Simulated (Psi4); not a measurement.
# ClF (chlorine monofluoride) at BLYP/cc-pVTZ

What is the vertical singlet–triplet gap of ClF (chlorine monofluoride) at BLYP/cc-pVTZ? 

The calculation is run with Psi4 1.11.

2 further runs of the same task are left out: 1 that didn't finish, 1 set aside as unsound or not needed.

**Measured values to compare with.**

NIST CCCBDB quotes, for the gas: dipole moment 0.88 D.

How close the calculation comes is told below.

### 1 Starting point

ClF has 2 atoms, charge 0, and is taken as a singlet. As SMILES, `FCl`. Geometry: relaxed at PBE0-D4/def2-TZVP.

Bond lengths: F1–Cl2 1.620 Å.

### 2 Energy and gradient at BLYP/cc-pVTZ

Contents of calc.dat:

```
memory 1600 mb

molecule m {
  0 1
  F
  Cl 1 1.61967
  units angstrom
  symmetry c1
}

set {
  basis cc-pVTZ
  puream true
  e_convergence 1e-09
  d_convergence 1e-08
  scf_type pk
  dft_radial_points 99
  dft_spherical_points 590
}

result, w = gradient('blyp', return_wfn=True)
oeprop(w, 'QUADRUPOLE', 'MAYER_INDICES', 'WIBERG_LOWDIN_INDICES', title='BLYP')
```

Command:

```console
$ psi4 calc.dat calc.out -n 1
```

calc.out (excerpt; [...] marks lines left out):

```text
[...]
  Running in c1 symmetry.
[...]
  Nuclear repulsion =   49.988030421326577
[...]
  Multiplicity = 1
[...]
  Nalpha       = 13
  Nbeta        = 13
[...]
    Number of basis functions: 64
[...]
   @RKS iter   1:  -559.98363592976114   -6.50741e-02   5.20977e-03 ADIIS/DIIS
[...]
   @RKS iter  10:  -560.01359471376713    4.54747e-13   6.86797e-10 DIIS
[...]
    Orbital Energies [Eh]
    ---------------------
    Doubly Occupied:
       1A   -100.841809     2A    -24.332833     3A     -9.252224
       4A     -7.093077     5A     -7.071894     6A     -7.071894
       7A     -1.136430     8A     -0.753834     9A     -0.487621
      10A     -0.420724    11A     -0.420724    12A     -0.277263
      13A     -0.277263
[...]
  @RKS Final Energy:  -560.01359471376713
   => Energetics <=
    Nuclear Repulsion Energy =             49.9880304213265774
    One-Electron Energy =                -873.5736108701165676
    Two-Electron Energy =                 302.2070838826395516
    DFT Exchange-Correlation Energy =     -38.6350981476166737
    Empirical Dispersion Energy =           0.0000000000000000
    VV10 Nonlocal Energy =                  0.0000000000000000
    Total Energy =                       -560.0135947137671337
[...]
  -Total Gradient:
     Atom            X                  Y                   Z
    ------   -----------------  -----------------  -----------------
       1       -0.000000000000     0.000000000000     0.032828434151
       2        0.000000000000     0.000000000000    -0.032825008623
[...]
 Multipole Moments:
 ------------------------------------------------------------------------------------
     Multipole            Electronic (a.u.)      Nuclear  (a.u.)        Total (a.u.)
 ------------------------------------------------------------------------------------
 L = 1.  Multiply by 2.5417464519 to convert [e a0] to [Debye]
 Dipole X            :         -0.0000000            0.0000000           -0.0000000
 Dipole Y            :          0.0000000            0.0000000            0.0000000
 Dipole Z            :         -0.1466578            0.4680760            0.3214182
 Magnitude           :                                                    0.3214182
 L = 2.  Multiply by 1.3450342976 to convert [e a0^2] to [Debye ang]
 Quadrupole XX       :        -12.9561557            0.0000000          -12.9561557
 Quadrupole XY       :         -0.0000000            0.0000000           -0.0000000
[...]
```

Run time: 13 s. Hardware: 1 thread of AMD EPYC 7R43 (Zen 3), shared host; peak memory 0.62 GiB.

### 3 The triplet: a single-point energy at UBLYP/cc-pVTZ

Contents of clf.py:

```python
import psi4

psi4.set_memory(1600000000)
psi4.set_num_threads(1)
psi4.set_output_file('output.dat', False)

molecule = psi4.geometry("""
0 3
F      0.000000     0.000000     0.031290
Cl     0.000000     0.000000     1.650960
symmetry c1
no_reorient
no_com
""")

options = {'reference': 'uks', 'puream': True, 'e_convergence': 1e-09, 'd_convergence': 1e-08, 'scf_type': 'pk', 'dft_radial_points': 99, 'dft_spherical_points': 590, 'maxiter': 100}
psi4.set_options(options)

e_tot = psi4.energy("blyp/cc-pVTZ")
print(f'total energy {e_tot:.8f} hartree = {e_tot * 27.211386:.5f} eV')
for k, v in sorted(psi4.core.scalar_variables().items()):
    print(f'{k:45s} {v:18.10f}')
```

Command:

```console
$ python clf.py
```

output.dat (excerpt; [...] marks lines left out):

```text
[...]
  Running in c1 symmetry.
[...]
  Nuclear repulsion =   49.988030421326570
[...]
  Multiplicity = 3
[...]
  Nalpha       = 14
  Nbeta        = 12
[...]
    Number of basis functions: 64
[...]
   @UKS iter   1:  -559.84999019251995    6.85716e-02   6.43342e-03 ADIIS/DIIS
[...]
   @UKS iter  12:  -559.89969255955987   -6.82121e-13   4.32433e-09 DIIS
[...]
   @S^2 Observed:                2.002930995E+00
[...]
    Orbital Energies [Eh]
    ---------------------
    Alpha Occupied:
       1A   -100.847826     2A    -24.316705     3A     -9.257517
       4A     -7.092402     5A     -7.090164     6A     -7.075211
       7A     -1.139384     8A     -0.779255     9A     -0.494524
      10A     -0.450117    11A     -0.420394    12A     -0.323005
      13A     -0.285744    14A     -0.161448
    Alpha Virtual:
      15A      0.271028    16A      0.271097    17A      0.288618
      18A      0.336397    19A      0.352111    20A      0.354561
      21A      0.366615    22A      0.394245    23A      0.517954
      24A      0.726981    25A      0.736671    26A      0.751469
[...]
  @UKS Final Energy:  -559.89969255955987
   => Energetics <=
    Nuclear Repulsion Energy =             49.9880304213265703
    One-Electron Energy =                -873.5184262603779644
    Two-Electron Energy =                 302.2930397631665755
    DFT Exchange-Correlation Energy =     -38.6623364836751122
    Empirical Dispersion Energy =           0.0000000000000000
    VV10 Nonlocal Energy =                  0.0000000000000000
    Total Energy =                       -559.8996925595598668
[...]
 Multipole Moments:
 ------------------------------------------------------------------------------------
     Multipole            Electronic (a.u.)      Nuclear  (a.u.)        Total (a.u.)
 ------------------------------------------------------------------------------------
 L = 1.  Multiply by 2.5417464519 to convert [e a0] to [Debye]
 Dipole X            :          0.0000000            0.0000000            0.0000000
 Dipole Y            :         -0.0000000            0.0000000           -0.0000000
 Dipole Z            :        -53.3253863           53.5698239            0.2444376
 Magnitude           :                                                    0.2444376
[...]
```

Standard output:

```text
total energy -559.89969256 hartree = -15235.64666 eV
CURRENT ENERGY                                   -559.8996925596
CURRENT REFERENCE ENERGY                         -559.8996925596
DD SOLVATION ENERGY                                 0.0000000000
DFT FUNCTIONAL TOTAL ENERGY                      -559.8996925596
DFT TOTAL ENERGY                                 -559.8996925596
DFT VV10 ENERGY                                     0.0000000000
DFT XC ENERGY                                     -38.6623364837
GRID ELECTRONS ALPHA                               14.0000001038
GRID ELECTRONS BETA                                12.0000000944
GRID ELECTRONS TOTAL                               26.0000001983
NUCLEAR REPULSION ENERGY                           49.9880304213
ONE-ELECTRON ENERGY                              -873.5184262604
PCM POLARIZATION ENERGY                             0.0000000000
PE ENERGY                                           0.0000000000
SCF ITERATION ENERGY                             -559.8996925596
SCF ITERATIONS                                     12.0000000000
SCF TOTAL ENERGY                                 -559.8996925596
TWO-ELECTRON ENERGY                               302.2930397632
XC GRID RADIAL POINTS                              99.0000000000
XC GRID SPHERICAL POINTS                          590.0000000000
XC GRID TOTAL POINTS                           109293.0000000000
```

Run time: 10 s. Hardware: 1 thread of AMD EPYC 7R43 (Zen 3), shared host; peak memory 0.62 GiB.

### 4 Outcome

At BLYP/cc-pVTZ:

| quantity | value |
| --- | --- |
| singlet: total energy | -560.01359 Eh |
| singlet: dipole moment | 0.82 D |
| singlet: HOMO energy | -7.54 eV |
| singlet: LUMO energy | -3.99 eV |
| singlet: HOMO–LUMO gap | 3.55 eV |
| singlet: largest force on an atom | 1.688 eV/Å |
| triplet: total energy | -559.89969 Eh |
| triplet: dipole moment | 0.62 D |
| triplet: HOMO energy (highest over α and β) | -4.39 eV |
| triplet: ⟨S²⟩ | 2.003 |
| vertical energy of the triplet above the singlet | 3.099 eV |

In words: At this shape the triplet lies 3.10 eV (299 kJ/mol) above the singlet. The largest force (singlet) is 1.69 eV/Å: the shape isn't a stationary point for this species at this level. At BLYP/cc-pVTZ: Experiment gives 0.88 D for the dipole moment (NIST CCCBDB), so the computed value is 0.06 D (7 %) too low.
